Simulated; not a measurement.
# HS (doublet): PBE, BLYP, r2SCAN, B97M-V, PBE0, B3LYP, wB97M-V, B2PLYP over vertical spin and charge gaps, def2-QZVPP, part 2 of 3

Gaussian basis; def2-QZVPP, all electrons in the functionals, frozen cores in the correlation of double hybrids and RPA. The steps go on from the part before.

**14. B97M-V, charge 0, doublet**

File in.yaml:

```yaml
crystal:
  periodic: [false, false, false]
  atoms:
    - {symbol: S, position_ang: [0.000000, 0.000000, 0.000000]}
    - {symbol: H, position_ang: [0.000000, 0.000000, 1.345800]}
basis:
  gaussian: {orbitals: "def2-QZVPP.json"}
magnetization: {spin_polarized: true, initial_magnetization: 1}
hamiltonian: {xc: {name: B97M-V}}
```

Run with:

```
$ dft run in.yaml --threads 1 --pin off --events-out ev --progress --plain --max-ram 2393MiB
```

Output, cut to the lines that bear on the results:

```text
Functional definition: B97M-V
  name "B97M-V"
  cite "Mardirossian & Head-Gordon, J. Chem. Phys. 142, 074111 (2015) doi:10.1063/1.4907719"
  cite "Becke, J. Chem. Phys. 107, 8554 (1997) doi:10.1063/1.475007"
  cite "Vydrov & Van Voorhis, J. Chem. Phys. 133, 244103 (2010) doi:10.1063/1.3521275"
  # Of w^i u^j: cxij and so on, Table III.
[...]
  gx(w, u) = cx00 + cx01*u + cx02*u^2 + (cx10 + cx11*u)*w
[...]
  gos(w, u) = cos00 + cos01*u + cos03*u^3 + cos10*w + cos32*w^3*u^2
[...]
      + integral(e_c_pw_mod_opposite_spin*gos(b97_w_opposite, b97_u_opposite)) + vv10(b, c)
390 factors; their error is unknown
[...]
mean field -10848.12189515 eV, -398.6611265257 hartree, gradient 5.7e-6 eV, S^2 0.755260; 2 other end points of the search recorded, 0 dependent functions left out
reference -10848.12193424 eV, -398.6611279622 hartree; 9, 8 occupied and 91, 92 virtual orbitals, 390 factors
Total energy: -10848.12193424 eV, -398.6611279622 hartree
```

Wall time 5.5 s (1 thread of Arm Neoverse V2, shared host).

From the report: ⟨S²⟩ of the determinant 0.755 (pure doublet: 0.75).

**15. B97M-V, charge 0, quartet**

in.yaml: that of step 14 with these lines changed.

```diff
@@ -7,3 +7,3 @@
   gaussian: {orbitals: "def2-QZVPP.json"}
-magnetization: {spin_polarized: true, initial_magnetization: 1}
+magnetization: {spin_polarized: true, initial_magnetization: 3}
 hamiltonian: {xc: {name: B97M-V}}
```

Same command.

Output, cut to the lines that bear on the results:

```text
Functional definition: B97M-V
  name "B97M-V"
  cite "Mardirossian & Head-Gordon, J. Chem. Phys. 142, 074111 (2015) doi:10.1063/1.4907719"
  cite "Becke, J. Chem. Phys. 107, 8554 (1997) doi:10.1063/1.475007"
  cite "Vydrov & Van Voorhis, J. Chem. Phys. 133, 244103 (2010) doi:10.1063/1.3521275"
  # Of w^i u^j: cxij and so on, Table III.
[...]
  gx(w, u) = cx00 + cx01*u + cx02*u^2 + (cx10 + cx11*u)*w
[...]
  gos(w, u) = cos00 + cos01*u + cos03*u^3 + cos10*w + cos32*w^3*u^2
[...]
      + integral(e_c_pw_mod_opposite_spin*gos(b97_w_opposite, b97_u_opposite)) + vv10(b, c)
390 factors; their error is unknown
[...]
mean field -10842.54689565 eV, -398.4562490729 hartree, gradient 7.1e-6 eV, S^2 3.752746; 0 other end points of the search recorded, 0 dependent functions left out
reference -10842.54693803 eV, -398.4562506304 hartree; 10, 7 occupied and 90, 93 virtual orbitals, 390 factors
Total energy: -10842.54693803 eV, -398.4562506304 hartree
```

It took 3.9 s on 1 thread of Arm Neoverse V2, shared host.

From the report: ⟨S²⟩ of the determinant 3.753 (pure quartet: 3.75).

From charge 0, doublet: +128.6 kcal/mol.

**16. B97M-V, charge 1, singlet**

in.yaml: that of step 15 with these lines changed.

```diff
@@ -7,3 +7,4 @@
   gaussian: {orbitals: "def2-QZVPP.json"}
-magnetization: {spin_polarized: true, initial_magnetization: 3}
+total_charge: 1
+magnetization: {spin_polarized: true, initial_magnetization: 0}
 hamiltonian: {xc: {name: B97M-V}}
```

Launched as before.

Output, cut to the lines that bear on the results:

```text
Functional definition: B97M-V
  name "B97M-V"
  cite "Mardirossian & Head-Gordon, J. Chem. Phys. 142, 074111 (2015) doi:10.1063/1.4907719"
  cite "Becke, J. Chem. Phys. 107, 8554 (1997) doi:10.1063/1.475007"
  cite "Vydrov & Van Voorhis, J. Chem. Phys. 133, 244103 (2010) doi:10.1063/1.3521275"
  # Of w^i u^j: cxij and so on, Table III.
[...]
  gx(w, u) = cx00 + cx01*u + cx02*u^2 + (cx10 + cx11*u)*w
[...]
  gos(w, u) = cos00 + cos01*u + cos03*u^3 + cos10*w + cos32*w^3*u^2
[...]
      + integral(e_c_pw_mod_opposite_spin*gos(b97_w_opposite, b97_u_opposite)) + vv10(b, c)
390 factors; their error is unknown
[...]
mean field -10837.11467926 eV, -398.2566188025 hartree, gradient 4.3e-5 eV, S^2 1.009506; 4 other end points of the search recorded, 0 dependent functions left out
reference -10837.11472348 eV, -398.2566204279 hartree; 8, 8 occupied and 92, 92 virtual orbitals, 390 factors
Total energy: -10837.11472348 eV, -398.2566204279 hartree
```

Wall time 15 s (1 thread of Arm Neoverse V2, shared host).

From the report: ⟨S²⟩ of the determinant 1.010 (pure singlet: 0.00). The determinant is far from a pure spin state, so its energy mixes those of several spin states (harmless only where they are near-degenerate, as at dissociation).

From charge 0, doublet: +253.8 kcal/mol.

**17. B97M-V, charge 1, triplet**

in.yaml: that of step 16 with these lines changed.

```diff
@@ -8,3 +8,3 @@
 total_charge: 1
-magnetization: {spin_polarized: true, initial_magnetization: 0}
+magnetization: {spin_polarized: true, initial_magnetization: 2}
 hamiltonian: {xc: {name: B97M-V}}
```

The command is unchanged.

Output, cut to the lines that bear on the results:

```text
Functional definition: B97M-V
  name "B97M-V"
  cite "Mardirossian & Head-Gordon, J. Chem. Phys. 142, 074111 (2015) doi:10.1063/1.4907719"
  cite "Becke, J. Chem. Phys. 107, 8554 (1997) doi:10.1063/1.475007"
  cite "Vydrov & Van Voorhis, J. Chem. Phys. 133, 244103 (2010) doi:10.1063/1.3521275"
  # Of w^i u^j: cxij and so on, Table III.
[...]
  gx(w, u) = cx00 + cx01*u + cx02*u^2 + (cx10 + cx11*u)*w
[...]
  gos(w, u) = cos00 + cos01*u + cos03*u^3 + cos10*w + cos32*w^3*u^2
[...]
      + integral(e_c_pw_mod_opposite_spin*gos(b97_w_opposite, b97_u_opposite)) + vv10(b, c)
390 factors; their error is unknown
[...]
mean field -10837.64931259 eV, -398.2762662153 hartree, gradient 1.3e-5 eV, S^2 2.008018; 0 other end points of the search recorded, 0 dependent functions left out
reference -10837.64935878 eV, -398.2762679127 hartree; 9, 7 occupied and 91, 93 virtual orbitals, 390 factors
Total energy: -10837.64935878 eV, -398.2762679127 hartree
```

Wall time 3.7 s (1 thread of Arm Neoverse V2, shared host).

From the report: ⟨S²⟩ of the determinant 2.008 (pure triplet: 2.00).

From charge 0, doublet: +241.5 kcal/mol.

**18. PBE0, charge 0, doublet**

File in.yaml:

```yaml
crystal:
  periodic: [false, false, false]
  atoms:
    - {symbol: S, position_ang: [0.000000, 0.000000, 0.000000]}
    - {symbol: H, position_ang: [0.000000, 0.000000, 1.345800]}
basis:
  gaussian: {orbitals: "def2-QZVPP.json"}
magnetization: {spin_polarized: true, initial_magnetization: 1}
hamiltonian: {xc: {name: PBE0}}
output: {orbitals: {seedname: orbitals}}
```

Same command.

Output, cut to the lines that bear on the results:

```text
Functional definition: PBE0
  name "PBE0"
  cite "Adamo & Barone, J. Chem. Phys. 110, 6158 (1999) doi:10.1063/1.478522"
  cite "Perdew, Burke & Ernzerhof, Phys. Rev. Lett. 77, 3865 (1996) doi:10.1103/PhysRevLett.77.3865"
  parent pbe
[...]
438 factors; their error is unknown
[...]
mean field -10847.14962490 eV, -398.6253962529 hartree, gradient 6.3e-5 eV, S^2 0.755660; 0 other end points of the search recorded, 0 dependent functions left out
reference -10847.14964553 eV, -398.6253970111 hartree; 9, 8 occupied and 91, 92 virtual orbitals, 438 factors
Total energy: -10847.14964553 eV, -398.6253970111 hartree
```

It took 1.1 s on 1 thread of Arm Neoverse V2, shared host.

From the report: ⟨S²⟩ of the determinant 0.756 (pure doublet: 0.75).

**19. PBE0, charge 0, quartet**

in.yaml: that of step 18 with these lines changed.

```diff
@@ -7,3 +7,3 @@
   gaussian: {orbitals: "def2-QZVPP.json"}
-magnetization: {spin_polarized: true, initial_magnetization: 1}
+magnetization: {spin_polarized: true, initial_magnetization: 3}
 hamiltonian: {xc: {name: PBE0}}
```

Same command.

Output, cut to the lines that bear on the results:

```text
Functional definition: PBE0
  name "PBE0"
  cite "Adamo & Barone, J. Chem. Phys. 110, 6158 (1999) doi:10.1063/1.478522"
  cite "Perdew, Burke & Ernzerhof, Phys. Rev. Lett. 77, 3865 (1996) doi:10.1103/PhysRevLett.77.3865"
  parent pbe
[...]
438 factors; their error is unknown
[...]
mean field -10841.70748727 eV, -398.4254013837 hartree, gradient 4.7e-5 eV, S^2 3.753289; 0 other end points of the search recorded, 0 dependent functions left out
reference -10841.70750887 eV, -398.4254021777 hartree; 10, 7 occupied and 90, 93 virtual orbitals, 438 factors
Total energy: -10841.70750887 eV, -398.4254021777 hartree
```

It took 1.1 s on 1 thread of Arm Neoverse V2, shared host.

From the report: ⟨S²⟩ of the determinant 3.753 (pure quartet: 3.75).

From charge 0, doublet: +125.5 kcal/mol.

**20. PBE0, charge 1, singlet**

in.yaml: that of step 19 with these lines changed.

```diff
@@ -7,3 +7,4 @@
   gaussian: {orbitals: "def2-QZVPP.json"}
-magnetization: {spin_polarized: true, initial_magnetization: 3}
+total_charge: 1
+magnetization: {spin_polarized: true, initial_magnetization: 0}
 hamiltonian: {xc: {name: PBE0}}
```

Same command.

Output, cut to the lines that bear on the results:

```text
Functional definition: PBE0
  name "PBE0"
  cite "Adamo & Barone, J. Chem. Phys. 110, 6158 (1999) doi:10.1063/1.478522"
  cite "Perdew, Burke & Ernzerhof, Phys. Rev. Lett. 77, 3865 (1996) doi:10.1103/PhysRevLett.77.3865"
  parent pbe
[...]
438 factors; their error is unknown
[...]
mean field -10836.33810334 eV, -398.2280801640 hartree, gradient 1.6e-5 eV, S^2 1.012948; 4 other end points of the search recorded, 0 dependent functions left out
reference -10836.33812599 eV, -398.2280809962 hartree; 8, 8 occupied and 92, 92 virtual orbitals, 438 factors
Total energy: -10836.33812599 eV, -398.2280809962 hartree
```

It took 3.4 s on 1 thread of Arm Neoverse V2, shared host.

From the report: ⟨S²⟩ of the determinant 1.013 (pure singlet: 0.00). The determinant is far from a pure spin state, so its energy mixes those of several spin states (harmless only where they are near-degenerate, as at dissociation).

From charge 0, doublet: +249.3 kcal/mol.

**21. PBE0, charge 1, triplet**

in.yaml: that of step 20 with these lines changed.

```diff
@@ -8,3 +8,3 @@
 total_charge: 1
-magnetization: {spin_polarized: true, initial_magnetization: 0}
+magnetization: {spin_polarized: true, initial_magnetization: 2}
 hamiltonian: {xc: {name: PBE0}}
```

The command is unchanged.

Output, cut to the lines that bear on the results:

```text
Functional definition: PBE0
  name "PBE0"
  cite "Adamo & Barone, J. Chem. Phys. 110, 6158 (1999) doi:10.1063/1.478522"
  cite "Perdew, Burke & Ernzerhof, Phys. Rev. Lett. 77, 3865 (1996) doi:10.1103/PhysRevLett.77.3865"
  parent pbe
[...]
438 factors; their error is unknown
[...]
mean field -10836.79285226 eV, -398.2447918786 hartree, gradient 2.4e-5 eV, S^2 2.008136; 0 other end points of the search recorded, 0 dependent functions left out
reference -10836.79287583 eV, -398.2447927448 hartree; 9, 7 occupied and 91, 93 virtual orbitals, 438 factors
Total energy: -10836.79287583 eV, -398.2447927448 hartree
```

Run time: 1.1 s. Hardware: 1 thread of Arm Neoverse V2, shared host.

From the report: ⟨S²⟩ of the determinant 2.008 (pure triplet: 2.00).

From charge 0, doublet: +238.8 kcal/mol.

**22. B3LYP, charge 0, doublet**

File in.yaml:

```yaml
crystal:
  periodic: [false, false, false]
  atoms:
    - {symbol: S, position_ang: [0.000000, 0.000000, 0.000000]}
    - {symbol: H, position_ang: [0.000000, 0.000000, 1.345800]}
basis:
  gaussian: {orbitals: "def2-QZVPP.json"}
magnetization: {spin_polarized: true, initial_magnetization: 1}
hamiltonian: {xc: {name: B3LYP}}
```

The command is unchanged.

Output, cut to the lines that bear on the results:

```text
Functional definition: B3LYP
  name "B3LYP"
  cite "Stephens, Devlin, Chabalowski & Frisch, J. Phys. Chem. 98, 11623 (1994) doi:10.1021/j100096a001"
  cite "Becke, Phys. Rev. A 38, 3098 (1988) doi:10.1103/PhysRevA.38.3098"
  cite "Lee, Yang & Parr, Phys. Rev. B 37, 785 (1988) doi:10.1103/PhysRevB.37.785"
  cite "Vosko, Wilk & Nusair, Can. J. Phys. 58, 1200 (1980) doi:10.1139/p80-159"
[...]
413 factors; their error is unknown
[...]
mean field -10851.59653714 eV, -398.7888172637 hartree, gradient 4.2e-5 eV, S^2 0.754187; 0 other end points of the search recorded, 0 dependent functions left out
reference -10851.59670451 eV, -398.7888234142 hartree; 9, 8 occupied and 91, 92 virtual orbitals, 413 factors
Total energy: -10851.59670451 eV, -398.7888234142 hartree
```

Wall time 1.1 s (1 thread of Arm Neoverse V2, shared host).

From the report: ⟨S²⟩ of the determinant 0.754 (pure doublet: 0.75).

**23. B3LYP, charge 0, quartet**

in.yaml: that of step 22 with these lines changed.

```diff
@@ -7,3 +7,3 @@
   gaussian: {orbitals: "def2-QZVPP.json"}
-magnetization: {spin_polarized: true, initial_magnetization: 1}
+magnetization: {spin_polarized: true, initial_magnetization: 3}
 hamiltonian: {xc: {name: B3LYP}}
```

Launched as before.

Output, cut to the lines that bear on the results:

```text
Functional definition: B3LYP
  name "B3LYP"
  cite "Stephens, Devlin, Chabalowski & Frisch, J. Phys. Chem. 98, 11623 (1994) doi:10.1021/j100096a001"
  cite "Becke, Phys. Rev. A 38, 3098 (1988) doi:10.1103/PhysRevA.38.3098"
  cite "Lee, Yang & Parr, Phys. Rev. B 37, 785 (1988) doi:10.1103/PhysRevB.37.785"
  cite "Vosko, Wilk & Nusair, Can. J. Phys. 58, 1200 (1980) doi:10.1139/p80-159"
[...]
413 factors; their error is unknown
[...]
mean field -10846.06662766 eV, -398.5855968385 hartree, gradient 2.3e-5 eV, S^2 3.752170; 0 other end points of the search recorded, 0 dependent functions left out
reference -10846.06678936 eV, -398.5856027808 hartree; 10, 7 occupied and 90, 93 virtual orbitals, 413 factors
Total energy: -10846.06678936 eV, -398.5856027808 hartree
```

Run time: 1 s. Hardware: 1 thread of Arm Neoverse V2, shared host.

From the report: ⟨S²⟩ of the determinant 3.752 (pure quartet: 3.75).

From charge 0, doublet: +127.5 kcal/mol.

**24. B3LYP, charge 1, singlet**

in.yaml: that of step 23 with these lines changed.

```diff
@@ -7,3 +7,4 @@
   gaussian: {orbitals: "def2-QZVPP.json"}
-magnetization: {spin_polarized: true, initial_magnetization: 3}
+total_charge: 1
+magnetization: {spin_polarized: true, initial_magnetization: 0}
 hamiltonian: {xc: {name: B3LYP}}
```

The command is unchanged.

Output, cut to the lines that bear on the results:

```text
Functional definition: B3LYP
  name "B3LYP"
  cite "Stephens, Devlin, Chabalowski & Frisch, J. Phys. Chem. 98, 11623 (1994) doi:10.1021/j100096a001"
  cite "Becke, Phys. Rev. A 38, 3098 (1988) doi:10.1103/PhysRevA.38.3098"
  cite "Lee, Yang & Parr, Phys. Rev. B 37, 785 (1988) doi:10.1103/PhysRevB.37.785"
  cite "Vosko, Wilk & Nusair, Can. J. Phys. 58, 1200 (1980) doi:10.1139/p80-159"
[...]
413 factors; their error is unknown
[...]
mean field -10840.73027099 eV, -398.3894893481 hartree, gradient 8.3e-6 eV, S^2 1.009743; 4 other end points of the search recorded, 0 dependent functions left out
reference -10840.73043879 eV, -398.3894955147 hartree; 8, 8 occupied and 92, 92 virtual orbitals, 413 factors
Total energy: -10840.73043879 eV, -398.3894955147 hartree
```

Wall time 4.4 s (1 thread of Arm Neoverse V2, shared host).

From the report: ⟨S²⟩ of the determinant 1.010 (pure singlet: 0.00). The determinant is far from a pure spin state, so its energy mixes those of several spin states (harmless only where they are near-degenerate, as at dissociation).

From charge 0, doublet: +250.6 kcal/mol.

**25. B3LYP, charge 1, triplet**

in.yaml: that of step 24 with these lines changed.

```diff
@@ -8,3 +8,3 @@
 total_charge: 1
-magnetization: {spin_polarized: true, initial_magnetization: 0}
+magnetization: {spin_polarized: true, initial_magnetization: 2}
 hamiltonian: {xc: {name: B3LYP}}
```

The command is unchanged.

Output, cut to the lines that bear on the results:

```text
Functional definition: B3LYP
  name "B3LYP"
  cite "Stephens, Devlin, Chabalowski & Frisch, J. Phys. Chem. 98, 11623 (1994) doi:10.1021/j100096a001"
  cite "Becke, Phys. Rev. A 38, 3098 (1988) doi:10.1103/PhysRevA.38.3098"
  cite "Lee, Yang & Parr, Phys. Rev. B 37, 785 (1988) doi:10.1103/PhysRevB.37.785"
  cite "Vosko, Wilk & Nusair, Can. J. Phys. 58, 1200 (1980) doi:10.1139/p80-159"
[...]
413 factors; their error is unknown
[...]
mean field -10841.12186558 eV, -398.4038801836 hartree, gradient 1.8e-5 eV, S^2 2.005863; 0 other end points of the search recorded, 0 dependent functions left out
reference -10841.12203234 eV, -398.4038863121 hartree; 9, 7 occupied and 91, 93 virtual orbitals, 413 factors
Total energy: -10841.12203234 eV, -398.4038863121 hartree
```

Wall time 1.3 s (1 thread of Arm Neoverse V2, shared host).

From the report: ⟨S²⟩ of the determinant 2.006 (pure triplet: 2.00).

From charge 0, doublet: +241.6 kcal/mol.

[end of part 2 of 3]
